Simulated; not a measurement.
# [Yb(H2O)6]3+ (YbH12O6 (+3)) (doublet): Born-Oppenheimer dynamics

What does [Yb(H2O)6]3+ (YbH12O6 (+3)) (doublet) do in its first 6 fs at constant energy, with the temperature set to 500 K?

Program: an electronic-structure code, Gaussian basis. Level of theory: PBE/def2-SVP. These are calculated values, not measurements.

### 1 The geometry

The structure was relaxed beforehand with PBE-D4/def2-SVP. Yb takes the def2 core potential; no spin-orbit term is included.

19 atoms, charge 3, spin multiplicity 2.

Atoms are counted from 1 here; the program's logs count them from 0.

Bond lengths: Yb1–O2 2.300 Å, Yb1–O5 2.299 Å, Yb1–O8 2.299 Å, Yb1–O11 2.299 Å, Yb1–O14 2.299 Å, Yb1–O17 2.300 Å, O2–H3 0.987 Å, O2–H4 0.987 Å, O5–H6 0.987 Å, O5–H7 0.987 Å, O8–H9 0.987 Å, O8–H10 0.987 Å, O11–H12 0.987 Å, O11–H13 0.987 Å, O14–H15 0.987 Å, O14–H16 0.987 Å, O17–H18 0.987 Å, O17–H19 0.987 Å. Angles: O2–Yb1–O5 179.8°, O2–Yb1–O8 90.4°, O2–Yb1–O11 89.4°, O2–Yb1–O14 90.6°, O2–Yb1–O17 89.3°, O5–Yb1–O8 89.4°, O5–Yb1–O11 90.8°, O5–Yb1–O14 89.4°, O5–Yb1–O17 90.6°, O8–Yb1–O11 179.9°, O8–Yb1–O14 89.4°, O8–Yb1–O17 90.6°, O11–Yb1–O14 90.7°, O11–Yb1–O17 89.3°, O14–Yb1–O17 180.0°, Yb1–O2–H3 128.5°, Yb1–O2–H4 127.3°, H3–O2–H4 104.1° and more.

Coordinates:

```xyz
19
H12O6Yb
Yb   -0.0015    0.0008   -0.0015
O     0.1427    0.1852    2.2864
H     0.1491    1.0044    2.8369
H     0.2896   -0.5425    2.9372
O    -0.1377   -0.1846   -2.2891
H    -0.2812    0.5428   -2.9413
H    -0.1417   -1.0039   -2.8393
O     2.2831    0.1914   -0.1787
H     2.9501    0.2767    0.5440
H     2.8267    0.1289   -1.0005
O    -2.2856   -0.1919    0.1813
H    -2.8272   -0.1319    1.0048
H    -2.9543   -0.2788   -0.5395
O    -0.1831    2.2843   -0.1994
H    -0.9978    2.8405   -0.1658
H     0.5524    2.9399   -0.2625
O     0.1792   -2.2831    0.1982
H    -0.5565   -2.9384    0.2637
H     0.9937   -2.8397    0.1650
```

### 2 The run

in.yaml

```yaml
crystal:
  periodic: [false, false, false]
  atoms:
    - {symbol: Yb, position_ang: [-0.001512, 0.000796, -0.001480]}
    - {symbol: O, position_ang: [0.142662, 0.185166, 2.286359]}
    - {symbol: H, position_ang: [0.149105, 1.004378, 2.836929]}
    - {symbol: H, position_ang: [0.289621, -0.542542, 2.937174]}
    - {symbol: O, position_ang: [-0.137660, -0.184552, -2.289051]}
    - {symbol: H, position_ang: [-0.281202, 0.542762, -2.941332]}
    - {symbol: H, position_ang: [-0.141661, -1.003915, -2.839340]}
    - {symbol: O, position_ang: [2.283100, 0.191374, -0.178667]}
    - {symbol: H, position_ang: [2.950118, 0.276681, 0.543952]}
    - {symbol: H, position_ang: [2.826658, 0.128905, -1.000512]}
    - {symbol: O, position_ang: [-2.285601, -0.191910, 0.181314]}
    - {symbol: H, position_ang: [-2.827209, -0.131861, 1.004833]}
    - {symbol: H, position_ang: [-2.954328, -0.278823, -0.539459]}
    - {symbol: O, position_ang: [-0.183084, 2.284302, -0.199404]}
    - {symbol: H, position_ang: [-0.997834, 2.840516, -0.165758]}
    - {symbol: H, position_ang: [0.552446, 2.939924, -0.262493]}
    - {symbol: O, position_ang: [0.179194, -2.283075, 0.198239]}
    - {symbol: H, position_ang: [-0.556499, -2.938423, 0.263699]}
    - {symbol: H, position_ang: [0.993696, -2.839682, 0.164987]}
basis:
  gaussian: {orbitals: def2-SVP}
total_charge: 3
magnetization: {spin_polarized: true, initial_magnetization: 1}
hamiltonian: {xc: {name: PBE}}
md: {timestep: 0.5 fs, n_steps: 12, ensemble: nve, temperature: 500, initial_velocities: maxwell_boltzmann, seed: 14}
scf: {omitted_lower_state_checks: [starts]}
```

Started as:

```console
$ dft run in.yaml --threads 4 --pin off --events-out ev --progress --plain --max-ram 6963MiB
```

Output:

```text
Functional definition: PBE
  name "PBE"
  cite "Perdew, Burke & Ernzerhof, Phys. Rev. Lett. 77, 3865 (1996) doi:10.1103/PhysRevLett.77.3865"
  parent pbe
  parameter kappa = 0.804
  parameter beta = 0.06672455060314922
  exchange = pbe_x(kappa = kappa, mu = beta*pi^2/3)
  correlation = pbe_c(beta = beta)
these checks for a lower state are left out or cut short: starts
2223 factors; their error is unknown
mean field evaluation 1: about -43890.4901 eV, gradient 2.1e2 eV
mean field evaluation 2: about -43072.4663 eV, gradient 6.5e2 eV
mean field evaluation 4: about -43972.3441 eV, gradient 7.1e1 eV
mean field evaluation 8: about -43972.3437 eV, gradient 7.1e1 eV
mean field evaluation 16: about -43984.7051 eV, gradient 2.9e-1 eV
mean field -43984.70549374 eV, -1616.4081129906 hartree, gradient 4.4e-6 eV, S^2 0.750371; 0 other end points of the search recorded, 0 dependent functions left out
the calculation of the forces begins
reference -43984.70562574 eV, -1616.4081178416 hartree; 50, 49 occupied and 175, 176 virtual orbitals, 2223 factors
md step     0: t =     0.00 fs  T =   500.0 K  F+E_penalty+E_count = -43984.70549374 eV  E_kin = 1.098710 eV  conserved = -43983.60678375 eV  (114 SCF iters)
these checks for a lower state are left out or cut short: starts, cluster_reference, orbital_swaps, neighbouring_geometries, increment
2223 factors; their error is unknown
mean field evaluation 32: about -43984.6752 eV, gradient 1.1e-1 eV
mean field -43984.67528814 eV, -1616.4070029552 hartree, gradient 5.4e-6 eV, S^2 0.750372; 0 other end points of the search recorded, 0 dependent functions left out
the calculation of the forces begins
reference -43984.67542008 eV, -1616.4070078042 hartree; 50, 49 occupied and 175, 176 virtual orbitals, 2223 factors
md step     1: t =     0.50 fs  T =   486.6 K  F+E_penalty+E_count = -43984.67528814 eV  E_kin = 1.069323 eV  conserved = -43983.60596559 eV  (84 SCF iters)
these checks for a lower state are left out or cut short: starts, cluster_reference, orbital_swaps, neighbouring_geometries, increment
2223 factors; their error is unknown
mean field evaluation 64: about -43984.5953 eV, gradient 1.8e-5 eV
mean field -43984.59530664 eV, -1616.4040636894 hartree, gradient 7.1e-6 eV, S^2 0.750372; 0 other end points of the search recorded, 0 dependent functions left out
the calculation of the forces begins
reference -43984.59543851 eV, -1616.4040685358 hartree; 50, 49 occupied and 175, 176 virtual orbitals, 2223 factors
md step     2: t =     1.00 fs  T =   450.9 K  F+E_penalty+E_count = -43984.59530664 eV  E_kin = 0.990900 eV  conserved = -43983.60440657 eV  (80 SCF iters)
these checks for a lower state are left out or cut short: starts, cluster_reference, orbital_swaps, neighbouring_geometries, increment
2223 factors; their error is unknown
mean field -43984.48912883 eV, -1616.4001617269 hartree, gradient 8.8e-6 eV, S^2 0.750373; 0 other end points of the search recorded, 0 dependent functions left out
the calculation of the forces begins
reference -43984.48926063 eV, -1616.4001665703 hartree; 50, 49 occupied and 175, 176 virtual orbitals, 2223 factors
md step     3: t =     1.50 fs  T =   403.4 K  F+E_penalty+E_count = -43984.48912883 eV  E_kin = 0.886408 eV  conserved = -43983.60272050 eV  (86 SCF iters)
these checks for a lower state are left out or cut short: starts, cluster_reference, orbital_swaps, neighbouring_geometries, increment
2223 factors; their error is unknown
mean field evaluation 96: about -43984.3828 eV, gradient 1.6e-5 eV
mean field -43984.38281246 eV, -1616.3962546726 hartree, gradient 6.8e-6 eV, S^2 0.750374; 0 other end points of the search recorded, 0 dependent functions left out
the calculation of the forces begins
reference -43984.38294418 eV, -1616.3962595131 hartree; 50, 49 occupied and 175, 176 virtual orbitals, 2223 factors
md step     4: t =     2.00 fs  T =   355.6 K  F+E_penalty+E_count = -43984.38281246 eV  E_kin = 0.781394 eV  conserved = -43983.60141859 eV  (85 SCF iters)
these checks for a lower state are left out or cut short: starts, cluster_reference, orbital_swaps, neighbouring_geometries, increment
2223 factors; their error is unknown
mean field evaluation 128: about -43984.2967 eV, gradient 1.3e-5 eV
mean field -43984.29674543 eV, -1616.3930917676 hartree, gradient 4.3e-6 eV, S^2 0.750375; 0 other end points of the search recorded, 0 dependent functions left out
the calculation of the forces begins
reference -43984.29687708 eV, -1616.3930966056 hartree; 50, 49 occupied and 175, 176 virtual orbitals, 2223 factors
md step     5: t =     2.50 fs  T =   316.7 K  F+E_penalty+E_count = -43984.29674543 eV  E_kin = 0.695949 eV  conserved = -43983.60079604 eV  (87 SCF iters)
these checks for a lower state are left out or cut short: starts, cluster_reference, orbital_swaps, neighbouring_geometries, increment
2223 factors; their error is unknown
mean field -43984.24085594 eV, -1616.3910378667 hartree, gradient 6.1e-6 eV, S^2 0.750375; 0 other end points of the search recorded, 0 dependent functions left out
the calculation of the forces begins
reference -43984.24098754 eV, -1616.3910427026 hartree; 50, 49 occupied and 175, 176 virtual orbitals, 2223 factors
md step     6: t =     3.00 fs  T =   291.2 K  F+E_penalty+E_count = -43984.24085594 eV  E_kin = 0.639980 eV  conserved = -43983.60087574 eV  (85 SCF iters)
these checks for a lower state are left out or cut short: starts, cluster_reference, orbital_swaps, neighbouring_geometries, increment
2223 factors; their error is unknown
mean field evaluation 160: about -43984.2141 eV, gradient 8.7e-5 eV
mean field -43984.21406143 eV, -1616.3900531866 hartree, gradient 4.7e-7 eV, S^2 0.750375; 0 other end points of the search recorded, 0 dependent functions left out
the calculation of the forces begins
reference -43984.21419299 eV, -1616.3900580212 hartree; 50, 49 occupied and 175, 176 virtual orbitals, 2223 factors
md step     7: t =     3.50 fs  T =   278.8 K  F+E_penalty+E_count = -43984.21406143 eV  E_kin = 0.612597 eV  conserved = -43983.60146491 eV  (126 SCF iters)
these checks for a lower state are left out or cut short: starts, cluster_reference, orbital_swaps, neighbouring_geometries, increment
2223 factors; their error is unknown
mean field evaluation 192: about -43984.2072 eV, gradient 2.4e-5 eV
mean field -43984.20716533 eV, -1616.3897997594 hartree, gradient 4.5e-7 eV, S^2 0.750374; 0 other end points of the search recorded, 0 dependent functions left out
the calculation of the forces begins
reference -43984.20729687 eV, -1616.3898045934 hartree; 50, 49 occupied and 175, 176 virtual orbitals, 2223 factors
md step     8: t =     4.00 fs  T =   275.3 K  F+E_penalty+E_count = -43984.20716533 eV  E_kin = 0.604878 eV  conserved = -43983.60228719 eV  (129 SCF iters)
these checks for a lower state are left out or cut short: starts, cluster_reference, orbital_swaps, neighbouring_geometries, increment
2223 factors; their error is unknown
mean field -43984.20726034 eV, -1616.3898032510 hartree, gradient 4.9e-6 eV, S^2 0.750374; 0 other end points of the search recorded, 0 dependent functions left out
the calculation of the forces begins
reference -43984.20739189 eV, -1616.3898080853 hartree; 50, 49 occupied and 175, 176 virtual orbitals, 2223 factors
md step     9: t =     4.50 fs  T =   274.9 K  F+E_penalty+E_count = -43984.20726034 eV  E_kin = 0.604178 eV  conserved = -43983.60308211 eV  (82 SCF iters)
these checks for a lower state are left out or cut short: starts, cluster_reference, orbital_swaps, neighbouring_geometries, increment
2223 factors; their error is unknown
mean field evaluation 224: about -43984.2021 eV, gradient 2.0e-5 eV
mean field -43984.20209289 eV, -1616.3896133508 hartree, gradient 4.1e-6 eV, S^2 0.750373; 0 other end points of the search recorded, 0 dependent functions left out
the calculation of the forces begins
reference -43984.20222447 eV, -1616.3896181861 hartree; 50, 49 occupied and 175, 176 virtual orbitals, 2223 factors
md step    10: t =     5.00 fs  T =   272.4 K  F+E_penalty+E_count = -43984.20209289 eV  E_kin = 0.598481 eV  conserved = -43983.60361195 eV  (79 SCF iters)
these checks for a lower state are left out or cut short: starts, cluster_reference, orbital_swaps, neighbouring_geometries, increment
2223 factors; their error is unknown
mean field -43984.18409684 eV, -1616.3889520082 hartree, gradient 5.3e-6 eV, S^2 0.750373; 0 other end points of the search recorded, 0 dependent functions left out
the calculation of the forces begins
reference -43984.18422846 eV, -1616.3889568450 hartree; 50, 49 occupied and 175, 176 virtual orbitals, 2223 factors
md step    11: t =     5.50 fs  T =   264.2 K  F+E_penalty+E_count = -43984.18409684 eV  E_kin = 0.580466 eV  conserved = -43983.60363068 eV  (83 SCF iters)
these checks for a lower state are left out or cut short: starts, cluster_reference, orbital_swaps, neighbouring_geometries, increment
2223 factors; their error is unknown
mean field evaluation 256: about -43984.1543 eV, gradient 3.3e-5 eV
mean field -43984.15429605 eV, -1616.3878568493 hartree, gradient 4.6e-6 eV, S^2 0.750373; 0 other end points of the search recorded, 0 dependent functions left out
the calculation of the forces begins
reference -43984.15442772 eV, -1616.3878616880 hartree; 50, 49 occupied and 175, 176 virtual orbitals, 2223 factors
these checks for a lower state are left out or cut short: starts
2223 factors; their error is unknown
mean field -43984.15429605 eV, -1616.3878568493 hartree, gradient 4.6e-6 eV, S^2 0.750373; 0 other end points of the search recorded, 0 dependent functions left out
the calculation of the forces begins
reference -43984.15442772 eV, -1616.3878616880 hartree; 50, 49 occupied and 175, 176 virtual orbitals, 2223 factors
md step    12: t =     6.00 fs  T =   250.9 K  F+E_penalty+E_count = -43984.15429605 eV  E_kin = 0.551362 eV  conserved = -43983.60293399 eV  (40 SCF iters)
Total energy: -43984.15442772 eV, -1616.3878616880 hartree
Atom 0 at     0.004732     0.003645     0.005237 Å, force    -0.388433    -0.020976    -0.243634 eV/Å
Atom 1 at     0.100439     0.186325     2.270515 Å, force    -0.253032     0.651085    -1.694641 eV/Å
Atom 2 at     0.196598     1.118910     2.602256 Å, force     0.189875    -0.908745     0.896515 eV/Å
Atom 3 at     0.410971    -0.562383     2.811354 Å, force     0.181793     0.381751     1.082728 eV/Å
Atom 4 at    -0.159879    -0.170872    -2.261089 Å, force    -0.019037     0.418111    -0.897511 eV/Å
Atom 5 at    -0.207145     0.477014    -2.999928 Å, force     0.071245     1.440121     0.488617 eV/Å
Atom 6 at    -0.256984    -0.880685    -2.916610 Å, force    -0.054544    -1.870507     0.271935 eV/Å
Atom 7 at     2.274236     0.162706    -0.195848 Å, force     1.444268    -0.334146    -0.583207 eV/Å
Atom 8 at     2.959939     0.146605     0.528236 Å, force    -0.385855     0.137111    -0.128250 eV/Å
Atom 9 at     2.876445     0.047382    -1.009389 Å, force    -0.921951     0.179798     0.757672 eV/Å
Atom 10 at    -2.295897    -0.216560     0.170683 Å, force     0.342406    -0.001820     1.038460 eV/Å
Atom 11 at    -2.902357    -0.237102     0.963043 Å, force     0.366899     0.091097    -0.287994 eV/Å
Atom 12 at    -2.893897    -0.361233    -0.573917 Å, force    -0.635516    -0.093016    -0.800528 eV/Å
Atom 13 at    -0.179809     2.302706    -0.197167 Å, force     0.429700     0.741516    -0.294545 eV/Å
Atom 14 at    -0.978933     2.873615    -0.187985 Å, force    -0.597501    -0.178929     0.162604 eV/Å
Atom 15 at     0.484735     3.013025    -0.427745 Å, force     0.151087    -0.630370     0.174847 eV/Å
Atom 16 at     0.178856    -2.287319     0.175483 Å, force    -0.316363    -0.104746     0.368024 eV/Å
Atom 17 at    -0.514040    -2.988810     0.332424 Å, force     0.343746     0.336681    -0.186209 eV/Å
Atom 18 at     1.036049    -2.751531     0.302668 Å, force     0.051213    -0.234017    -0.124882 eV/Å
Dipole moment:     0.147259    -0.018862    -0.116310 e Å
Checks for a lower state left out: starts
```

It took 9.1 min on 4 threads of Intel Xeon at 2.50GHz, shared host; peak memory 1.1 GiB.

### 3 The trajectory

Step by step, with energies from the first frame:

```
time (fs)  T (K)  potential (meV)  conserved (meV)  O5–H7 (Å)
      0.0    500              0.0             0.00      0.987
      0.5    487             30.2             0.82      1.011
      1.0    451            110.2             2.38      1.033
      1.5    403            216.4             4.06      1.052
      2.0    356            322.7             5.37      1.065
      2.5    317            408.7             5.99      1.073
      3.0    291            464.6             5.91      1.073
      3.5    279            491.4             5.32      1.068
      4.0    275            498.3             4.50      1.056
      4.5    275            498.2             3.70      1.039
      5.0    272            503.4             3.17      1.018
      5.5    264            521.4             3.15      0.994
      6.0    251            551.2             3.85      0.971
```

Positions (Å) and forces (eV/Å) at 6.0 fs:

```xyz
19

Yb    0.005    0.004    0.005   -0.388   -0.021   -0.244
O     0.100    0.186    2.271   -0.253    0.651   -1.695
H     0.197    1.119    2.602    0.190   -0.909    0.897
H     0.411   -0.562    2.811    0.182    0.382    1.083
O    -0.160   -0.171   -2.261   -0.019    0.418   -0.898
H    -0.207    0.477   -3.000    0.071    1.440    0.489
H    -0.257   -0.881   -2.917   -0.055   -1.871    0.272
O     2.274    0.163   -0.196    1.444   -0.334   -0.583
H     2.960    0.147    0.528   -0.386    0.137   -0.128
H     2.876    0.047   -1.009   -0.922    0.180    0.758
O    -2.296   -0.217    0.171    0.342   -0.002    1.038
H    -2.902   -0.237    0.963    0.367    0.091   -0.288
H    -2.894   -0.361   -0.574   -0.636   -0.093   -0.801
O    -0.180    2.303   -0.197    0.430    0.742   -0.295
H    -0.979    2.874   -0.188   -0.598   -0.179    0.163
H     0.485    3.013   -0.428    0.151   -0.630    0.175
O     0.179   -2.287    0.175   -0.316   -0.105    0.368
H    -0.514   -2.989    0.332    0.344    0.337   -0.186
H     1.036   -2.752    0.303    0.051   -0.234   -0.125
```

### 4 Results

| quantity | value |
| --- | --- |
| length | 12 steps of 0.5 fs |
| temperature, first and last frame | 500, 251 K |
| temperature, second half | mean 273 K, from 251 to 291 K |
| swing of the potential | 551 meV |
| largest change of the conserved energy | 5.99 meV |
| range of O5–H7 | 0.971 to 1.073 Å |

The conserved energy moves by 5.99 meV, 1.1 % of the potential's swing, so the step is short enough for this stretch. O5–H7 swings most, by 0.10 Å; no bond breaks. A run of 6 fs gives no averages.
